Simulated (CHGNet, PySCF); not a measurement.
**Ladder of methods for the lattice parameter a of rock-salt NaCl**

Reference value: 5.569 Å (measured, static lattice: zero-point anharmonic expansion removed; as tabulated in Mejia-Rodriguez and Trickey (2018), arXiv:1807.09216).

Task: Which of these levels comes closest to the reference?
(A) CHGNet-r²SCAN
(B) PBE (PySCF)
(C) PBE0 (PySCF)
(D) MP2 (PySCF)

Result: A, CHGNet-r²SCAN

```tsv
level (code)	value (Å)	error (%)
CHGNet-r²SCAN	5.587	+0.32
PBE (PySCF)	5.698 ± 0.02	+2.32
PBE0 (PySCF)	5.659 ± 0.02	+1.62
MP2 (PySCF)	5.621 ± 0.02	+0.93
```

Closest of the ranked levels: CHGNet-r²SCAN (+0.32 %). Among them PBE (+2.32 %) misses by most. Within 2 %: CHGNet-r²SCAN, PBE0, MP2. All 4 levels lie above the reference.

The MP2 run leaves the Na 2s and 2p shells out of the correlation, so it lacks the dispersion between Na⁺ and Cl⁻; its miss is not that of MP2 with these shells correlated.

A ± on a computed value is a rough bar: the spread of its extrapolation, a floor set from checks against published values, or a statistical error.

Machine-learned potentials (CHGNet-r²SCAN) are trained on DFT data: a solid inside that data is no test of them.

Differences are worked out from the printed values.
